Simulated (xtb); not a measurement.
xtb input (GFN2-xTB):

```bash
xtb mol.xyz --gfn 2 --sp --chrg 0 --uhf 1
```
mol.xyz:
```
5

C      0.68557570     0.01996936    -0.04302839
O     -0.67114813    -0.11794294     0.00291587
H     -1.09096757     0.74480543    -0.08162056
H      1.12524882     0.98016746     0.19378078
H      1.22144963    -0.90124554     0.12268310
```

Output:

```
-----------------------------------------------------------
     |                   =====================                   |
     |                           x T B                           |
     |                   =====================                   |
     |                         S. Grimme                         |
     |          Mulliken Center for Theoretical Chemistry        |
     |                    University of Bonn                     |
      -----------------------------------------------------------

   xtb is free software: you can redistribute it and/or modify it under
   the terms of the GNU Lesser General Public License as published by
   the Free Software Foundation, either version 3 of the License, or
   (at your option) any later version.

   xtb is distributed in the hope that it will be useful,
   but WITHOUT ANY WARRANTY; without even the implied warranty of
   MERCHANTABILITY or FITNESS FOR A PARTICULAR PURPOSE.  See the
   GNU Lesser General Public License for more details.

   Cite this work as:
   * C. Bannwarth, E. Caldeweyher, S. Ehlert, A. Hansen, P. Pracht,
     J. Seibert, S. Spicher, S. Grimme, WIREs Comput. Mol. Sci., 2020, 11,
     e01493. DOI: 10.1002/wcms.1493

   for GFN2-xTB:
   * C. Bannwarth, S. Ehlert and S. Grimme., J. Chem. Theory Comput., 2019,
     15, 1652-1671. DOI: 10.1021/acs.jctc.8b01176
   for GFN1-xTB:
   * S. Grimme, C. Bannwarth, P. Shushkov, J. Chem. Theory Comput., 2017,
     13, 1989-2009. DOI: 10.1021/acs.jctc.7b00118
   for GFN0-xTB:
   * P. Pracht, E. Caldeweyher, S. Ehlert, S. Grimme, ChemRxiv, 2019, preprint.
     DOI: 10.26434/chemrxiv.8326202.v1
   for GFN-FF:
   * S. Spicher and S. Grimme, Angew. Chem. Int. Ed., 2020, 59, 15665-15673.
     DOI: 10.1002/anie.202004239

   for ALPB and GBSA implicit solvation:
   * S. Ehlert, M. Stahn, S. Spicher, S. Grimme, J. Chem. Theory Comput.,
     2021, 17, 4250-4261. DOI: 10.1021/acs.jctc.1c00471

   for ddCOSMO and CPCM-X implicit solvation:
   * M. Stahn, S. Ehlert, S. Grimme, J. Phys. Chem. A,
     2023, XX, XXXX-XXXX. DOI: 10.1021/acs.jpca.3c04382

   for DFT-D4:
   * E. Caldeweyher, C. Bannwarth and S. Grimme, J. Chem. Phys., 2017,
     147, 034112. DOI: 10.1063/1.4993215
   * E. Caldeweyher, S. Ehlert, A. Hansen, H. Neugebauer, S. Spicher,
     C. Bannwarth and S. Grimme, J. Chem. Phys., 2019, 150, 154122.
     DOI: 10.1063/1.5090222
   * E. Caldeweyher, J.-M. Mewes, S. Ehlert and S. Grimme, Phys. Chem. Chem. Phys.
     2020, 22, 8499-8512. DOI: 10.1039/D0CP00502A

   for sTDA-xTB:
   * S. Grimme and C. Bannwarth, J. Chem. Phys., 2016, 145, 054103.
     DOI: 10.1063/1.4959605

   in the mass-spec context:
   * V. Asgeirsson, C. Bauer and S. Grimme, Chem. Sci., 2017, 8, 4879.
     DOI: 10.1039/c7sc00601b
   * J. Koopman and S. Grimme, ACS Omega 2019, 4, 12, 15120-15133.
     DOI: 10.1021/acsomega.9b02011

   for metadynamics refer to:
   * S. Grimme, J. Chem. Theory Comput., 2019, 155, 2847-2862
     DOI: 10.1021/acs.jctc.9b00143

   for SPH calculations refer to:
   * S. Spicher and S. Grimme, J. Chem. Theory Comput., 2021, 17, 1701-1714
     DOI: 10.1021/acs.jctc.0c01306

   for ONIOM refer to:
   * C. Plett, A. Katbashev, S. Ehlert, S. Grimme, M. Bursch,
     Phys. Chem. Chem. Phys., 2023, 25, 17860-17868. DOI: 10.1039/D3CP02178E

   for DIPRO refer to:
   * J. Kohn, N. Gildemeister, S. Grimme, D. Fazzi, A. Hansen,
     J. Chem. Phys., 2023, just accepted.

   for PTB refer to:
   * S. Grimme, M. Mueller, A. Hansen, J. Chem. Phys., 2023, 158, 124111.
     DOI: 10.1063/5.0137838

   with help from (in alphabetical order)
   P. Atkinson, C. Bannwarth, F. Bohle, G. Brandenburg, E. Caldeweyher
   M. Checinski, S. Dohm, S. Ehlert, S. Ehrlich, I. Gerasimov, C. Hölzer
   A. Katbashev, J. Kohn, J. Koopman, C. Lavigne, S. Lehtola, F. März, M. Müller,
   F. Musil, H. Neugebauer, J. Pisarek, C. Plett, P. Pracht, F. Pultar,
   J. Seibert, P. Shushkov, S. Spicher, M. Stahn, M. Steiner, T. Strunk,
   J. Stückrath, T. Rose, and J. Unsleber

   ID    Z sym.   atoms
    1    6 C      1
    2    8 O      2
    3    1 H      3-5

           -------------------------------------------------
          |                Calculation Setup                |
           -------------------------------------------------

           -------------------------------------------------
          |                 G F N 2 - x T B                 |
           -------------------------------------------------

        Reference                      10.1021/acs.jctc.8b01176
      * Hamiltonian:
        H0-scaling (s, p, d)           1.850000    2.230000    2.230000
        zeta-weighting                 0.500000
      * Dispersion:
        s8                             2.700000
        a1                             0.520000
        a2                             5.000000
        s9                             5.000000
      * Repulsion:
        kExp                           1.500000    1.000000
        rExp                           1.000000
      * Coulomb:
        alpha                          2.000000
        third order                    shell-resolved
        anisotropic                    true
        a3                             3.000000
        a5                             4.000000
        cn-shift                       1.200000
        cn-exp                         4.000000
        max-rad                        5.000000

          ...................................................
          :                      SETUP                      :
          :.................................................:
          :  # basis functions                  11          :
          :  # atomic orbitals                  11          :
          :  # shells                            7          :
          :  # electrons                        13          :
          :  max. iterations                   250          :
          :  Hamiltonian                  GFN2-xTB          :
          :  restarted?                      false          :
          :  GBSA solvation                  false          :
          :  PC potential                    false          :
          :  electronic temp.          300.0000000     K    :
          :  accuracy                    1.0000000          :
          :  -> integral cutoff          0.2500000E+02      :
          :  -> integral neglect         0.1000000E-07      :
          :  -> SCF convergence          0.1000000E-05 Eh   :
          :  -> wf. convergence          0.1000000E-03 e    :
          :  Broyden damping             0.4000000          :
          :  net charge                          0          :
          :  unpaired electrons                  1          :
          ...................................................

 iter      E             dE          RMSdq      gap      omega  full diag
   1     -7.6976296 -0.769763E+01  0.432E+00   10.49       0.0  T
   2     -7.6993854 -0.175584E-02  0.261E+00   10.46       1.0  T
   3     -7.6998691 -0.483629E-03  0.328E-01   10.27       1.0  T
   4     -7.6998910 -0.219437E-04  0.132E-01   10.30       1.0  T
   5     -7.6998953 -0.427667E-05  0.343E-02   10.32       1.3  T
   6     -7.6998958 -0.483623E-06  0.905E-03   10.32       4.9  T
   7     -7.6998958 -0.257388E-07  0.367E-03   10.32      12.2  T
   8     -7.6998958 -0.405752E-07  0.850E-04   10.32      52.6  T
   9     -7.6998958 -0.940199E-09  0.263E-04   10.32     169.8  T

   *** convergence criteria satisfied after 9 iterations ***

         #    Occupation            Energy/Eh            Energy/eV
      -------------------------------------------------------------
         1        2.0000           -0.7056109             -19.2006
         2        2.0000           -0.6182631             -16.8238
         3        2.0000           -0.5699713             -15.5097
         4        2.0000           -0.5159466             -14.0396
         5        2.0000           -0.5044762             -13.7275
         6        2.0000           -0.4546958             -12.3729
         7        1.0000           -0.2917887              -7.9400 (HOMO)
         8                          0.0875645               2.3828 (LUMO)
         9                          0.1233029               3.3552
        10                          0.2232687               6.0755
        11                          0.3313138               9.0155
      -------------------------------------------------------------
                  HL-Gap            0.3793532 Eh           10.3227 eV
             Fermi-level           -0.2376771 Eh           -6.4675 eV

 SCC (total)                   0 d,  0 h,  0 min,  0.002 sec
 SCC setup                      ...        0 min,  0.000 sec (  4.087%)
 Dispersion                     ...        0 min,  0.000 sec (  1.344%)
 classical contributions        ...        0 min,  0.000 sec (  0.668%)
 integral evaluation            ...        0 min,  0.000 sec ( 10.766%)
 iterations                     ...        0 min,  0.001 sec ( 59.582%)
 molecular gradient             ...        0 min,  0.000 sec ( 18.445%)
 printout                       ...        0 min,  0.000 sec (  4.706%)

         :::::::::::::::::::::::::::::::::::::::::::::::::::::
         ::                     SUMMARY                     ::
         :::::::::::::::::::::::::::::::::::::::::::::::::::::
         :: total energy              -7.637055728444 Eh    ::
         :: gradient norm              0.008329164401 Eh/a0 ::
         :: HOMO-LUMO gap             10.322725541771 eV    ::
         ::.................................................::
         :: SCC energy                -7.699895833159 Eh    ::
         :: -> isotropic ES            0.017108553959 Eh    ::
         :: -> anisotropic ES          0.002293948946 Eh    ::
         :: -> anisotropic XC          0.002227145533 Eh    ::
         :: -> dispersion             -0.000905482917 Eh    ::
         :: repulsion energy           0.062840104716 Eh    ::
         :: add. restraining           0.000000000000 Eh    ::
         :: total charge              -0.000000000000 e     ::
         :::::::::::::::::::::::::::::::::::::::::::::::::::::

           -------------------------------------------------
          |                Property Printout                |
           -------------------------------------------------

    * Orbital Energies and Occupations

         #    Occupation            Energy/Eh            Energy/eV
      -------------------------------------------------------------
         1        2.0000           -0.7056109             -19.2006
         2        2.0000           -0.6182631             -16.8238
         3        2.0000           -0.5699713             -15.5097
         4        2.0000           -0.5159466             -14.0396
         5        2.0000           -0.5044762             -13.7275
         6        2.0000           -0.4546958             -12.3729
         7        1.0000           -0.2917887              -7.9400 (HOMO)
         8                          0.0875645               2.3828 (LUMO)
         9                          0.1233029               3.3552
        10                          0.2232687               6.0755
        11                          0.3313138               9.0155
      -------------------------------------------------------------
                  HL-Gap            0.3793532 Eh           10.3227 eV
             Fermi-level           -0.2376771 Eh           -6.4675 eV

     #   Z          covCN         q      C6AA      α(0)
     1   6 C        2.704    -0.014    28.328     8.712
     2   8 O        1.658    -0.353    19.956     6.031
     3   1 H        0.805     0.301     0.718     1.331
     4   1 H        0.925     0.018     2.759     2.597
     5   1 H        0.926     0.047     2.355     2.400

 Mol. C6AA /au·bohr⁶  :        189.954964
Note: The following floating-point exceptions are signalling: IEEE_DENORMAL
normal termination of xtb
 Mol. C8AA /au·bohr⁸  :       3909.701901
 Mol. α(0) /au        :         21.070441

Wiberg/Mayer (AO) data.
largest (>0.10) Wiberg bond orders for each atom

 ---------------------------------------------------------------------------
     #   Z sym  total        # sym  WBO       # sym  WBO       # sym  WBO
 ---------------------------------------------------------------------------
     1   6 C    3.229 --     2 O    1.264     4 H    0.983     5 H    0.980
     2   8 O    2.175 --     1 C    1.264     3 H    0.895
     3   1 H    0.909 --     2 O    0.895
     4   1 H    1.000 --     1 C    0.983
     5   1 H    0.998 --     1 C    0.980
 ---------------------------------------------------------------------------

Topologies differ in total number of bonds
Writing topology from bond orders to xtbtopo.mol

molecular dipole:
                 x           y           z       tot (Debye)
 q only:       -0.042       0.455      -0.030
   full:       -0.060       0.676       0.061       1.732
molecular quadrupole (traceless):
                xx          xy          yy          xz          yz          zz
 q only:        0.628      -1.630       0.261       0.209      -0.107      -0.888
  q+dip:       -0.215      -2.332       1.514       0.669      -0.068      -1.299
   full:        0.144      -2.346       1.077       0.604      -0.110      -1.221

           -------------------------------------------------
          | TOTAL ENERGY               -7.637055728444 Eh   |
          | GRADIENT NORM               0.008329164401 Eh/α |
          | HOMO-LUMO GAP              10.322725541771 eV   |
           -------------------------------------------------

------------------------------------------------------------------------
------------------------------------------------------------------------
 total:
 SCF:
```
